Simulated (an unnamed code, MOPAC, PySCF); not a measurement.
# Ladder of methods for the lattice constant a of cubic BN

Reference value: 3.593 Å (measured, corrected for zero-point motion; as tabulated in Goldzak et al. (2022), arXiv:2208.04865).

```
level (code)                                 value (Å)
----------------------------------------  ------------
MNDO semi-empirical Hartree-Fock (MOPAC)         3.689
PBE (unnamed code)                                     3.625
PBE-D3(BJ) (unnamed code)                              3.607
HSE06 (unnamed code)                                     ___
CCSD(T) (PySCF)                           3.602 ± 0.02
```

Q: Complete the blanks.

A: 
- HSE06 (unnamed code), value (Å): 3.596

Errors against the reference: MNDO semi-empirical Hartree-Fock (MOPAC) +2.67 %, PBE +0.89 %, PBE-D3(BJ) +0.39 %, HSE06 +0.08 %, CCSD(T) +0.25 %.

Of the levels without a ±, HSE06 (+0.08 %) comes nearest. CCSD(T) agrees with the reference within its bar of 0.02 Å, which is too wide to rank it against HSE06. Among them MNDO semi-empirical Hartree-Fock (MOPAC) (+2.67 %) misses by most. Within 2 %: PBE, PBE-D3(BJ), HSE06, CCSD(T).

A ± on a computed value is a rough bar: the spread of its extrapolation, a floor set from checks against published values, or a statistical error. MNDO semi-empirical Hartree-Fock (MOPAC): the method was fitted mainly to molecules. MNDO semi-empirical Hartree-Fock (MOPAC): the run uses a supercell at the zone centre in place of a k mesh. Cutoffs and k meshes differ between the levels. The unnamed code's density-functional and Hartree–Fock values are scalar-relativistic unless marked +SOC, with PAW data made under PBE.

Differences are worked out from the printed values.
